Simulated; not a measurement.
We consider LiTaO₃ (R3c, No. 161), described by r²SCAN0 (plane waves, PAW).

Run with plane-wave cutoff 520 eV, 6×6×6 k mesh, Fermi–Dirac smearing 0.01 eV, scalar-relativistic PAW data made under PBE.

Cell (measured lattice):

LiTaO3 has the trigonal space group R3c, hexagonal axes (No. 161), Pearson symbol hR10. Conventional cell: a = b = 5.1540 Å, c = 13.7830 Å, α = β = 90.00°, γ = 120.00°. Li on 6a sees 3 O at 2.041 Å and 3 O at 2.307 Å. Ta on 6a is surrounded by 3 O at 1.910 Å and 3 O at 2.073 Å (octahedral). O on 18b is coordinated by 1 Ta at 1.910 Å and 1 Ta at 2.073 Å and 1 Li at 2.041 Å and 1 Li at 2.307 Å. (Neighbours: up to the widest gap in distance over summed covalent radii, below 1.35, at either atom; cation-cation and far metal-metal contacts left out.)
(The calculation used a cell of 10 atoms; values per cell refer to that cell.)

### Question
What does this level give for the band gap and smallest direct gap on the k points sampled?

### Answer

- band gap: 6.50 eV
- smallest direct gap on the k points sampled: 6.53 eV

Measured, for comparison: band gap 3.93 eV (temperature not stated, not corrected to a static lattice, experimental column, as cited; as tabulated in Simsek et al. (2012), arXiv:1204.4024).

Note: cell and atoms aren't relaxed at this level (largest force component 0.15 eV/Å, pressure -4.3 GPa).

Spin–orbit coupling is not included.

Computed values are for the static lattice.
